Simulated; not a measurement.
# AlBHF (singlet): correlated methods under varied settings

What do other methods and options give for AlBHF (singlet) at this geometry, and how long do they take?

Program: an electronic-structure code, Gaussian basis. Level of theory: the settings change from run to run. These are calculated values, not measurements.

26 further runs of the same task are left out: 9 that didn't finish, 17 set aside as unsound or not needed.

**1. The system**

The geometry is a PBE0/def2-TZVP stationary point (not a proven minimum) of the parent state, kept for this charge and spin.

4 atoms, charge 0, spin multiplicity 1.

Atoms are counted from 1 here; the program's logs count them from 0.

Bond lengths: Al1–B2 2.110 Å, B2–F3 1.327 Å, B2–H4 1.205 Å. Angles: Al1–B2–F3 126.1°, Al1–B2–H4 112.4°, F3–B2–H4 121.5°.

**2. CCSDT(Q)/B on UHF/STO-3G**

File in.yaml:

```yaml
crystal:
  periodic: [false, false, false]
  atoms:
    - {symbol: Al, position_ang: [0.000000, -0.075183, 1.427166]}
    - {symbol: B, position_ang: [0.000000, 0.523760, -0.596061]}
    - {symbol: F, position_ang: [0.000000, -0.282645, -1.649481]}
    - {symbol: H, position_ang: [0.000000, 1.722317, -0.719901]}
basis:
  gaussian: {orbitals: STO-3G}
magnetization: {spin_polarized: true, initial_magnetization: 0}
correlation: {method: ccsdt_q_b, electrons: outside_noble_gas, diis_vectors: 1}
```

Command:

```
$ dft run in.yaml --threads 1 --pin off --events-out ev --progress --plain --max-ram 2393MiB
```

The program printed, shortened:

```text
Functional definition: HF
  name "HF"
  cite "Fock, Z. Phys. 61, 126 (1930) doi:10.1007/BF01340294"
  parent pbe
[...]
341 factors; integrals over basis functions are off by at most 5.1e-8 eV
[...]
mean field -9849.13345315 eV, -361.9489784207 hartree, gradient 1.0e-6 eV, S^2 0.026284; 8 other end points of the search recorded, 0 dependent functions left out
determinant -9849.13345315 eV, -361.9489784207 hartree, with singles and doubles -9851.99999900 eV, -362.0543220378 hartree
determinant -9847.12295286 eV, -361.8750938979 hartree, with singles and doubles -9850.09239465 eV, -361.9842188710 hartree
determinant -9849.13317117 eV, -361.9489680583 hartree, with singles and doubles -9852.00571606 eV, -362.0545321360 hartree
determinant -9849.13345315 eV, -361.9489784207 hartree, with singles and doubles -9852.00596801 eV, -362.0545413950 hartree
determinant -9849.13317117 eV, -361.9489680583 hartree, with singles and doubles -9852.00621547 eV, -362.0545504890 hartree
7 core orbitals not correlated: weight in the atoms' cores, before any rotation towards them, 1.000 or more for the frozen orbitals, at most 0.000 for the correlated occupied ones
reference -9849.13317117 eV, -361.9489680583 hartree; 7, 7 occupied and 6, 6 virtual orbitals, 341 factors
second order -2.10803424 eV of doubles, -0.00000000 eV of singles
cycle   1  -2.49605087 eV  change   -3.9e-1 eV  update   9.8e-2
[...]
cycle  45  -3.00480537 eV  change   -7.7e-8 eV  update   1.6e-6
perturbative correction 0.00319874 eV, 0.0001175514 hartree
Total energy: -9852.13477781 eV, -362.0592750677 hartree
```

Run time: 4.3 s. Hardware: 1 thread of Arm Neoverse V1, shared host.

From the report: ⟨S²⟩ of the determinant 0.000 (pure singlet: 0.00); correlation -3.0016 eV; T1 0.019; largest double amplitude 0.08.

**3. BCCD on RHF/cc-pVDZ**

in.yaml: that of step 2 with these lines changed.

```diff
@@ -8,4 +8,4 @@
 basis:
-  gaussian: {orbitals: STO-3G}
-magnetization: {spin_polarized: true, initial_magnetization: 0}
-correlation: {method: ccsdt_q_b, electrons: outside_noble_gas, diis_vectors: 1}
+  gaussian: {orbitals: cc-pVDZ}
+magnetization: {spin_polarized: false}
+correlation: {method: bccd, electrons: outside_noble_gas}
```

Launched as before.

The program printed, shortened:

```text
Functional definition: HF
  name "HF"
  cite "Fock, Z. Phys. 61, 126 (1930) doi:10.1007/BF01340294"
  parent pbe
[...]
484 factors; integrals over basis functions are off by at most 1.3e-3 eV
[...]
mean field -9975.75880817 eV, -366.6023743880 hartree, gradient 2.0e-6 eV, S^2 0.000000; 0 other end points of the search recorded, 0 dependent functions left out; unrestricted orbitals would lower it
7 core orbitals not correlated: weight in the atoms' cores, before any rotation towards them, 1.000 or more for the frozen orbitals, at most 0.000 for the correlated occupied ones
reference -9975.75880817 eV, -366.6023743880 hartree; 7, 7 occupied and 37, 37 virtual orbitals, 484 factors
second order -8.38359925 eV of doubles, -0.00000000 eV of singles
cycle   1  -8.81046283 eV  change   -4.3e-1 eV  update   9.8e-2
[...]
cycle  12  -9.22514082 eV  change   -3.5e-6 eV  update   1.0e-5
Total energy: -9984.98394899 eV, -366.9413920603 hartree
```

It took 0.81 s on 1 thread of Arm Neoverse V1, shared host.

From the report: correlation -9.2251 eV; largest double amplitude 0.09.

**4. BCCD(T) on RHF/cc-pVDZ**

in.yaml: that of step 3 with these lines changed.

```diff
@@ -8,4 +8,4 @@
 basis:
-  gaussian: {orbitals: cc-pVDZ}
+  gaussian: {orbitals: cc-pVDZ, point_charges: [{charge: -0.50, position_ang: [4.512, 0.284, -0.500]}]}
 magnetization: {spin_polarized: false}
-correlation: {method: bccd, electrons: outside_noble_gas}
+correlation: {method: bccd_t, electrons: outside_noble_gas}
```

The command is unchanged.

The program printed, shortened:

```text
Functional definition: HF
  name "HF"
  cite "Fock, Z. Phys. 61, 126 (1930) doi:10.1007/BF01340294"
  parent pbe
[...]
484 factors; integrals over basis functions are off by at most 1.3e-3 eV
[...]
mean field -9975.89148646 eV, -366.6072502253 hartree, gradient 2.6e-6 eV, S^2 0.000000; 0 other end points of the search recorded, 0 dependent functions left out; unrestricted orbitals would lower it
7 core orbitals not correlated: weight in the atoms' cores, before any rotation towards them, 1.000 or more for the frozen orbitals, at most 0.000 for the correlated occupied ones
reference -9975.89148646 eV, -366.6072502253 hartree; 7, 7 occupied and 37, 37 virtual orbitals, 484 factors
second order -8.37075509 eV of doubles, -0.00000000 eV of singles
cycle   1  -8.79700188 eV  change   -4.3e-1 eV  update   9.8e-2
[...]
cycle  12  -9.20764134 eV  change   -2.7e-6 eV  update   1.7e-5
perturbative correction -0.22670657 eV, -0.0083313128 hartree
Total energy: -9985.32583437 eV, -366.9539561161 hartree
```

It took 0.93 s on 1 thread of Arm Neoverse V1, shared host.

From the report: correlation -9.4343 eV; largest double amplitude 0.09.

**5. BCCD on RHF/6-31G***

in.yaml: that of step 4 with these lines changed.

```diff
@@ -8,4 +8,5 @@
 basis:
-  gaussian: {orbitals: cc-pVDZ, point_charges: [{charge: -0.50, position_ang: [4.512, 0.284, -0.500]}]}
+  gaussian: {orbitals: "6-31G*"}
 magnetization: {spin_polarized: false}
-correlation: {method: bccd_t, electrons: outside_noble_gas}
+correlation: {method: bccd, electrons: outside_noble_gas}
+accuracy: high
```

Same command.

The program printed, shortened:

```text
Functional definition: HF
  name "HF"
  cite "Fock, Z. Phys. 61, 126 (1930) doi:10.1007/BF01340294"
  parent pbe
[...]
999 factors; integrals over basis functions are off by at most 3.2e-9 eV
[...]
mean field -9975.25943171 eV, -366.5840226417 hartree, gradient 3.6e-8 eV, S^2 0.000000; 0 other end points of the search recorded, 0 dependent functions left out; unrestricted orbitals would lower it
7 core orbitals not correlated: weight in the atoms' cores, before any rotation towards them, 1.000 or more for the frozen orbitals, at most 0.000 for the correlated occupied ones
reference -9975.25943171 eV, -366.5840226417 hartree; 7, 7 occupied and 37, 37 virtual orbitals, 999 factors
second order -7.70821982 eV of doubles, -0.00000000 eV of singles
cycle   1  -8.04068740 eV  change   -3.3e-1 eV  update   9.8e-2
[...]
cycle  27  -8.44413147 eV  change  -6.2e-10 eV  update   1.7e-9
Total energy: -9983.70356318 eV, -366.8943387495 hartree
```

Run time: 2 s. Hardware: 1 thread of Arm Neoverse V1, shared host.

From the report: correlation -8.4441 eV; largest double amplitude 0.10.

**6. MRCISD+Q(4,6)/STO-3G**

in.yaml: that of step 5 with these lines changed.

```diff
@@ -8,5 +8,4 @@
 basis:
-  gaussian: {orbitals: "6-31G*"}
-magnetization: {spin_polarized: false}
-correlation: {method: bccd, electrons: outside_noble_gas}
-accuracy: high
+  gaussian: {orbitals: STO-3G}
+hamiltonian: {pseudopotentials: {relativity: none}}
+correlation: {method: fic_mrcisd_q, electrons: all, active_space: {window: {electrons: 4, orbitals: 6}}}
```

Same command.

The program printed, shortened:

```text
Functional definition: HF
  name "HF"
  cite "Fock, Z. Phys. 61, 126 (1930) doi:10.1007/BF01340294"
  parent pbe
[...]
242 factors; integrals over basis functions are off by at most 1.0e-4 eV
[...]
mean field -9849.13305895 eV, -361.9489639341 hartree, gradient 1.1e-6 eV, S^2 0.000000; 0 other end points of the search recorded, 0 dependent functions left out; unrestricted orbitals would lower it
reference -9849.13305895 eV, -361.9489639341 hartree; 14, 14 occupied and 6, 6 virtual orbitals, 242 factors
state -9850.29389159 eV, -361.9916237469 hartree
contracted CI cycle   1: correlation 0.00000000 eV, 0.0000000000 hartree, residual 1.10e1 eV
contracted CI cycle   2: correlation -1.66871573 eV, -0.0613241719 hartree, residual 2.64e0 eV
contracted CI cycle   3: correlation -1.85818884 eV, -0.0682871802 hartree, residual 1.03e0 eV
contracted CI cycle   4: correlation -1.88059497 eV, -0.0691105905 hartree, residual 3.80e-1 eV
[...]
contracted CI cycle   2: correlation -1.72941439 eV, -0.0635548066 hartree, residual 2.50e0 eV
contracted CI cycle   3: correlation -1.88513540 eV, -0.0692774482 hartree, residual 8.83e-1 eV
contracted CI cycle   4: correlation -1.90197097 eV, -0.0698961440 hartree, residual 3.55e-1 eV
contracted CI cycle   5: correlation -1.90435979 eV, -0.0699839314 hartree, residual 1.02e-1 eV
contracted CI cycle   6: correlation -1.90454605 eV, -0.0699907765 hartree, residual 2.67e-2 eV
contracted CI cycle   7: correlation -1.90455822 eV, -0.0699912237 hartree, residual 7.21e-3 eV
contracted CI cycle   8: correlation -1.90455909 eV, -0.0699912555 hartree, residual 2.03e-3 eV
state -9850.28372721 eV, -361.9912502130 hartree; corrected -9852.27373991 eV, -362.0643818308 hartree
state -9850.28372721 eV, -361.9912502130 hartree; corrected -9852.27373991 eV, -362.0643818308 hartree
WARN: the results are in doubt because another end's mean lies 0.010 eV lower, and its corrected mean 0.004 eV higher
Total energy: -9852.27373991 eV, -362.0643818308 hartree
In doubt: another end's mean lies 0.010 eV lower, and its corrected mean 0.004 eV higher
```

It took 1.5 s on 1 thread of Arm Neoverse V1, shared host.

From the report: 113 determinants; active occupations 1.97, 1.91, 0.05, 0.04, 0.02, 0.01. The program marks this result as in doubt; its last lines say why.

**7. MP2 on RHF/cc-pVDZ**

in.yaml: that of step 6 with these lines changed.

```diff
@@ -8,4 +8,4 @@
 basis:
-  gaussian: {orbitals: STO-3G}
-hamiltonian: {pseudopotentials: {relativity: none}}
-correlation: {method: fic_mrcisd_q, electrons: all, active_space: {window: {electrons: 4, orbitals: 6}}}
+  gaussian: {orbitals: cc-pVDZ}
+magnetization: {spin_polarized: false}
+correlation: {method: mp2, electrons: outside_noble_gas}
```

The command is unchanged.

The program printed:

```text
Functional definition: HF
  name "HF"
  cite "Fock, Z. Phys. 61, 126 (1930) doi:10.1007/BF01340294"
  parent pbe
  exchange = exact_x
  correlation = 0
484 factors; integrals over basis functions are off by at most 1.3e-3 eV
mean field evaluation 1: about -9974.4586 eV, gradient 2.2e1 eV
mean field evaluation 2: about -9974.4603 eV, gradient 2.2e1 eV
mean field evaluation 4: about -9975.7225 eV, gradient 2.2e0 eV
mean field evaluation 8: about -9975.7582 eV, gradient 1.5e-1 eV
mean field -9975.75880817 eV, -366.6023743880 hartree, gradient 2.0e-6 eV, S^2 0.000000; 0 other end points of the search recorded, 0 dependent functions left out; unrestricted orbitals would lower it
mean field evaluation 16: about -9975.9543 eV, gradient 8.7e-1 eV
7 core orbitals not correlated: weight in the atoms' cores, before any rotation towards them, 1.000 or more for the frozen orbitals, at most 0.000 for the correlated occupied ones
reference -9975.75880817 eV, -366.6023743880 hartree; 7, 7 occupied and 37, 37 virtual orbitals, 484 factors
second order -8.38359925 eV of doubles, -0.00000000 eV of singles
Total energy: -9984.14240742 eV, -366.9104659779 hartree
```

Run time: 0.33 s. Hardware: 1 thread of Arm Neoverse V1, shared host.

**8. BCCD/6-31G**

in.yaml: that of step 7 with these lines changed.

```diff
@@ -8,4 +8,6 @@
 basis:
-  gaussian: {orbitals: cc-pVDZ}
-magnetization: {spin_polarized: false}
-correlation: {method: mp2, electrons: outside_noble_gas}
+  gaussian: {orbitals: 6-31G}
+magnetization: {spin_polarized: true, initial_magnetization: 0}
+hamiltonian: {xc: {name: PBE}}
+correlation: {method: bccd, electrons: outside_noble_gas}
+scf: {lower_state_search: light}
```

The command is unchanged.

The program printed, shortened:

```text
Functional definition: PBE
  name "PBE"
  cite "Perdew, Burke & Ernzerhof, Phys. Rev. Lett. 77, 3865 (1996) doi:10.1103/PhysRevLett.77.3865"
  parent pbe
[...]
371 factors; integrals over basis functions are off by at most 2.5e-4 eV
[...]
mean field -9996.37434724 eV, -367.3599814753 hartree, gradient 9.7e-7 eV, S^2 0.469015; 16 other end points of the search recorded, 0 dependent functions left out
7 core orbitals not correlated: weight in the atoms' cores, before any rotation towards them, 1.000 or more for the frozen orbitals, at most 0.000 for the correlated occupied ones
reference -9973.39966243 eV, -366.5156773813 hartree; 7, 7 occupied and 19, 19 virtual orbitals, 371 factors
second order -5.76394402 eV of doubles, -0.49250540 eV of singles
cycle   1  -5.93164490 eV  change    2.9e-1 eV  update   1.1e-1
[...]
cycle  21  -6.43885147 eV  change   -1.6e-6 eV  update   4.0e-6
Total energy: -9979.83851391 eV, -366.7523008086 hartree
```

Run time: 8.5 s. Hardware: 1 thread of Arm Neoverse V1, shared host.

From the report: ⟨S²⟩ of the determinant 0.469 (pure singlet: 0.00); correlation -6.4389 eV; largest double amplitude 0.10.

**9. NEVPT2(4,9)/6-31G**

in.yaml: that of step 8 with these lines changed.

```diff
@@ -9,5 +9,3 @@
   gaussian: {orbitals: 6-31G}
-magnetization: {spin_polarized: true, initial_magnetization: 0}
-hamiltonian: {xc: {name: PBE}}
-correlation: {method: bccd, electrons: outside_noble_gas}
+correlation: {method: sc_nevpt2, electrons: outside_noble_gas, active_space: {window: {electrons: 4, orbitals: 9}}}
 scf: {lower_state_search: light}
```

The command is unchanged.

The program printed, shortened:

```text
Functional definition: HF
  name "HF"
  cite "Fock, Z. Phys. 61, 126 (1930) doi:10.1007/BF01340294"
  parent pbe
[...]
371 factors; integrals over basis functions are off by at most 2.5e-4 eV
[...]
mean field -9973.97004392 eV, -366.5366385144 hartree, gradient 1.4e-6 eV, S^2 0.000000; 0 other end points of the search recorded, 0 dependent functions left out; unrestricted orbitals would lower it
reference -9973.97004392 eV, -366.5366385144 hartree; 14, 14 occupied and 19, 19 virtual orbitals, 371 factors
state -9975.25907077 eV, -366.5840093774 hartree
state -9975.25907077 eV, -366.5840093774 hartree; corrected -9979.76180724 eV, -366.7494818906 hartree
state -9975.19780898 eV, -366.5817580480 hartree
state -9975.19780898 eV, -366.5817580480 hartree; corrected -9979.60871546 eV, -366.7438558715 hartree
state -9975.25907077 eV, -366.5840093774 hartree; corrected -9979.76180724 eV, -366.7494818906 hartree
the orbitals are reached from a further start. From the first start the search ends at -9975.19778886 eV, -366.5817573086 hartree
Total energy: -9979.76180724 eV, -366.7494818906 hartree
```

It took 8.5 s on 1 thread of Arm Neoverse V1, shared host.

From the report: 680 determinants; active occupations 1.96, 1.89, 0.06, 0.05, 0.02, 0.01, 0.01, 0.00, 0.00.

**10. HF/STO-3G**

in.yaml: that of step 9 with these lines changed.

```diff
@@ -8,4 +8,5 @@
 basis:
-  gaussian: {orbitals: 6-31G}
-correlation: {method: sc_nevpt2, electrons: outside_noble_gas, active_space: {window: {electrons: 4, orbitals: 9}}}
-scf: {lower_state_search: light}
+  gaussian: {orbitals: STO-3G}
+magnetization: {spin_polarized: false}
+hamiltonian: {xc: hf}
+output: {forces: true, orbitals: {seedname: orbitals}}
```

The command is unchanged.

The program printed, shortened:

```text
Functional definition: HF
  name "HF"
  cite "Fock, Z. Phys. 61, 126 (1930) doi:10.1007/BF01340294"
  parent pbe
[...]
242 factors; integrals over basis functions are off by at most 1.0e-4 eV
[...]
mean field -9849.13305895 eV, -361.9489639341 hartree, gradient 8.1e-5 eV, S^2 0.000000; 0 other end points of the search recorded, 0 dependent functions left out
[...]
reference -9849.13305895 eV, -361.9489639341 hartree; 14, 14 occupied and 6, 6 virtual orbitals, 242 factors
Total energy: -9849.13305895 eV, -361.9489639341 hartree
Atom 0 at     0.000000    -0.075183     1.427166 Å, force    -0.000000    -0.281639     0.477965 eV/Å
Atom 1 at     0.000000     0.523760    -0.596061 Å, force     0.000000    -0.060358     0.551236 eV/Å
Atom 2 at     0.000000    -0.282645    -1.649481 Å, force    -0.000000     1.235142     0.119964 eV/Å
Atom 3 at     0.000000     1.722317    -0.719901 Å, force    -0.000000    -0.893145    -1.149165 eV/Å
Dipole moment:    -0.000000    -0.076769     0.312861 e Å
```

Wall time 0.15 s (1 thread of Arm Neoverse V1, shared host).

**11. All runs side by side**

Where basis and cores are those of an earlier RCCSDT(Q)/cc-pVDZ run (-9985.2501 eV), and the state is the same kind, the miss against it is given. † marks a result that the program doubts.

```csv
level,correlated,functions,energy (eV),from RCCSDT(Q) (meV),time
CCSDT(Q)/B on UHF/STO-3G,outside noble gas,20,-9852.1348,,4.3 s
BCCD on RHF/cc-pVDZ,outside noble gas,51,-9984.9839,266.2,0.81 s
BCCD(T) on RHF/cc-pVDZ (beside a point charge),outside noble gas,51,-9985.3258,,0.93 s
BCCD on RHF/6-31G*,outside noble gas,51,-9983.7036,,2 s
"MRCISD+Q(4,6)/STO-3G †",all,20,-9852.2737,,1.5 s
MP2 on RHF/cc-pVDZ,outside noble gas,51,-9984.1424,1107.7,0.33 s
BCCD/6-31G (on PBE orbitals),outside noble gas,33,-9979.8385,,8.5 s
"NEVPT2(4,9)/6-31G",outside noble gas,33,-9979.7618,,8.5 s
HF/STO-3G,,20,-9849.1331,,0.15 s
```

**12. Summary of results**

```
quantity                                value
    runs                                    9
quickest                    HF/STO-3G, 0.15 s
 slowest  BCCD/6-31G (on PBE orbitals), 8.5 s
```

**Reading.** Total energies in different bases, with other cores or another treatment of relativity can't be set against each other. BCCD/6-31G (on PBE orbitals) took 57 times as long as HF/STO-3G; the jobs differ in more than the method. Among the correlated runs with a miss given, it spans +266 to +1108 meV.
